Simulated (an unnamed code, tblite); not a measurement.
## Ladder of methods for the c axis length of tetradymite Bi2Te3

Reference value: 30.497 Å (measured, temperature not stated, no zero-point or thermal correction; as tabulated in Luo et al. (2012), arXiv:1308.1523).

Problem. Put these levels in order of the c axis length that they give for tetradymite Bi2Te3, smallest first: GFN1-xTB (tblite), HSE06 (unnamed code), LDA (unnamed code), PBE (unnamed code), rVV10 (unnamed code).

Solution. GFN1-xTB (28.995 Å), LDA (29.881 Å), rVV10 (31.055 Å), PBE (32.058 Å), HSE06 (32.429 Å)

Differences against the reference: GFN1-xTB -4.93 %, LDA -2.02 %, PBE +5.12 %, rVV10 +1.83 %, HSE06 +6.34 %.

The reference isn't brought to a static lattice, while the calculations are for one, so the differences are not the levels' errors alone.  Density-functional levels without +SOC have no spin–orbit coupling. GFN1-xTB: the method was fitted mainly to molecules. GFN1-xTB: the run uses a supercell at the zone centre in place of a k mesh. HSE06, PBE: the cell comes from a level without a dispersion term, which matters for the spacing of layers, chains or molecules. LDA: LDA has no dispersion term either, though it tends to give short spacings of layers, chains or molecules. PBE: for a layered or molecular solid the relaxed cell lies over 5 % above the published volume, where the minimum can be shallow. Cutoffs and k meshes differ between the levels. The unnamed code's density-functional and Hartree–Fock values are scalar-relativistic unless marked +SOC, with PAW data made under PBE.

Differences are worked out from the printed values.
